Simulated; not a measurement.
# SiP+ (singlet): trial inputs and their diagnosis

3 inputs are run for SiP+ (singlet) as typed; the log has to tell whether the result can be used and what must change.

Method: the settings change from run to run; program: unnamed code, Gaussian basis.

10 further runs of the same task are left out: 6 that didn't finish, 4 set aside as unsound or not needed.

### 1 The geometry

The geometry is a PBE0/def2-TZVP stationary point (not a proven minimum) of the parent state, kept for this charge and spin.

2 atoms, charge 1, spin multiplicity 1.

Atoms are counted from 1 here; the program's logs count them from 0.

Bond lengths: Si1–P2 2.217 Å.

### 2 Try 1

The input, in.yaml:

```yaml
crystal:
  periodic: [false, false, false]
  atoms:
    - {symbol: Si, position_ang: [0.000000, 0.000000, 0.000000]}
    - {symbol: P, position_ang: [0.000000, 0.000000, 4.188709]}
basis:
  gaussian: {orbitals: def2-SVP}
total_charge: 1
correlation: {active_space: {ras: {orbitals: [4, 0, 22], electrons: 8, max_holes: 2, max_particles: 2}, fixed_orbitals: true}}
accuracy: high
scf: {lower_state_search: off}
output: {forces: true}
```

Run with:

```
$ dft run in.yaml --threads 1 --pin off --events-out ev --progress --plain --max-ram 2393MiB
```

Log:

```text
Functional definition: HF
  name "HF"
  cite "Fock, Z. Phys. 61, 126 (1930) doi:10.1007/BF01340294"
  parent pbe
  exchange = exact_x
  correlation = 0
these checks for a lower state are left out or cut short: starts, cluster_reference, orbital_swaps, neighbouring_geometries, increment
502 factors; integrals over basis functions are off by at most 4.1e-9 eV
mean field evaluation 1: about -17105.4113 eV, gradient 2.2e1 eV
mean field evaluation 2: about -17105.4122 eV, gradient 2.2e1 eV
mean field evaluation 4: about -17111.8779 eV, gradient 9.9e0 eV
mean field evaluation 8: about -17113.5439 eV, gradient 1.3e0 eV
mean field evaluation 16: about -17113.5576 eV, gradient 3.5e-8 eV
mean field -17113.55758133 eV, -628.9116411280 hartree, gradient 3.5e-8 eV, S^2 0.000000; 0 other end points of the search recorded, 0 dependent functions left out
reference -17113.55758133 eV, -628.9116411280 hartree; 14, 14 occupied and 22, 22 virtual orbitals, 502 factors
state -17118.34242371 eV, -629.0874808423 hartree
the calculation of the forces begins
Total energy: -17118.34242371 eV, -629.0874808423 hartree
Atom 0 at     0.000000     0.000000     0.000000 Å, force    -0.000000    -0.000000     1.015379 eV/Å
Atom 1 at     0.000000     0.000000     4.188709 Å, force     0.000000     0.000000    -1.015379 eV/Å
Dipole moment:    -0.000000    -0.000000    -1.344231 e Å
Checks for a lower state left out: starts, cluster_reference, orbital_swaps, neighbouring_geometries, increment
```

Wall time 0.96 s (1 thread of Arm Neoverse V1, shared host).

Diagnosis: The run converged, which proves nothing about the input. The coordinates are scaled by the bohr-ångström factor. The shortest distance is 4.19 Å, against 2.22 Å in the geometry of step 1. Its energy belongs to another geometry. Cure: restore the coordinates in ångström.

### 3 Try 2

The input, in.yaml:

```yaml
crystal:
  periodic: [false, false, false]
  atoms:
    - {symbol: Si, position_ang: [0.000000, 0.000000, 0.000000]}
    - {symbol: P, position_ang: [0.000000, 0.000000, 2.216600]}
basis:
  gaussian: {orbitals: cc-pVDZ}
total_charge: 1
hamiltonian: {xc: pbe}
correlation: {method: sc_nevpt2, electrons: outside_noble_gas, active_space: {window: {electrons: 2, orbitals: 2}}}
```

Same command.

Log:

```text
Error: invalid value for `correlation.active_space`: it starts from restricted Hartree–Fock orbitals; set hamiltonian.xc: hf without magnetization.spin_polarized
```

It took 0.03 s on 1 thread of Arm Neoverse V1, shared host.

What is wrong: The run was refused. An active space is asked on a functional's orbitals. Cure: start from Hartree-Fock.

### 4 Try 3

The input, in.yaml:

```yaml
crystal:
  periodic: [false, false, false]
  atoms:
    - {symbol: Si, position_ang: [0.000000, 0.000000, 0.000000]}
    - {symbol: P, position_ang: [0.000000, 0.000000, 2.216600]}
basis:
  gaussian: {orbitals: def2-SVP}
total_charge: 1
magnetization: {spin_polarized: false, initial_magnetization: 4}
correlation: {method: ccsdt_q, electrons: outside_noble_gas}
```

The command is unchanged.

Log:

```text
Functional definition: HF
  name "HF"
  cite "Fock, Z. Phys. 61, 126 (1930) doi:10.1007/BF01340294"
  parent pbe
  exchange = exact_x
  correlation = 0
512 factors; integrals over basis functions are off by at most 1.1e-7 eV
mean field evaluation 1: about -17117.4105 eV, gradient 5.2e0 eV
mean field evaluation 2: about -17117.4119 eV, gradient 5.2e0 eV
mean field evaluation 4: about -17117.7151 eV, gradient 8.2e-1 eV
mean field evaluation 8: about -17117.7221 eV, gradient 1.4e-6 eV
mean field evaluation 16: about -17117.7227 eV, gradient 1.0e-2 eV
mean field evaluation 32: about -17117.7157 eV, gradient 2.7e-1 eV
mean field evaluation 64: about -17108.3661 eV, gradient 1.2e-2 eV
mean field evaluation 96: about -17117.7220 eV, gradient 1.9e-2 eV
mean field -17117.72207294 eV, -629.0646833717 hartree, gradient 1.7e-6 eV, S^2 6.000000; 5 other end points of the search recorded, 0 dependent functions left out
mean field evaluation 128: about -17117.8749 eV, gradient 1.1e-2 eV
10 core orbitals not correlated: weight in the atoms' cores, before any rotation towards them, 1.000 or more for the frozen orbitals, at most 0.000 for the correlated occupied ones
reference -17117.72207294 eV, -629.0646833717 hartree; 6, 2 occupied and 20, 24 virtual orbitals, 512 factors
second order -3.18260792 eV of doubles, -0.09019837 eV of singles
cycle   1  -3.86124544 eV  change   -5.9e-1 eV  update   7.8e-2
cycle   2  -4.19522628 eV  change   -3.3e-1 eV  update   3.7e-2
cycle   3  -4.27222907 eV  change   -7.7e-2 eV  update   1.9e-2
cycle   4  -4.27802118 eV  change   -5.8e-3 eV  update   9.1e-3
cycle   5  -4.28318500 eV  change   -5.2e-3 eV  update   4.4e-3
cycle   6  -4.28127504 eV  change    1.9e-3 eV  update   2.0e-3
cycle   7  -4.28138173 eV  change   -1.1e-4 eV  update   8.4e-4
cycle   8  -4.28205228 eV  change   -6.7e-4 eV  update   4.5e-4
cycle   9  -4.28181018 eV  change    2.4e-4 eV  update   2.2e-4
cycle  10  -4.28164371 eV  change    1.7e-4 eV  update   8.0e-5
cycle  11  -4.28169011 eV  change   -4.6e-5 eV  update   3.3e-5
cycle  12  -4.28171165 eV  change   -2.2e-5 eV  update   1.5e-5
cycle  13  -4.28171852 eV  change   -6.9e-6 eV  update   5.4e-6
cycle  14  -4.28171437 eV  change    4.1e-6 eV  update   2.8e-6
cycle  15  -4.28171118 eV  change    3.2e-6 eV  update   1.3e-6
cycle  16  -4.28171117 eV  change    1.3e-8 eV  update   4.7e-7
perturbative correction -0.00855833 eV, -0.0003145130 hartree
Total energy: -17122.01234244 eV, -629.2223478679 hartree
```

Run time: 4 s. Hardware: 1 thread of Arm Neoverse V1, shared host.

Diagnosis: The run converged, which proves nothing about the input. Far too many unpaired electrons are asked for. Its energy belongs to the state of multiplicity 5, not to the singlet that was meant. To mend it, set initial_magnetization to that of the wanted state.

### 5 Summary

```tsv
try	level	ended	cause	time
1	CISD/def2-SVP	converged	the coordinates are scaled by the bohr-ångström factor	0.96 s
2	NEVPT2(2,2)/cc-pVDZ	refused	an active space is asked on a functional's orbitals	0.03 s
3	CCSDT(Q) on ROHF/def2-SVP	converged	far too many unpaired electrons are asked for	4 s
```

2 converged, 1 refused. The input that converges on a wrong geometry or spin is the dangerous one: no error points at it, so geometry and ⟨S²⟩ have to be checked.
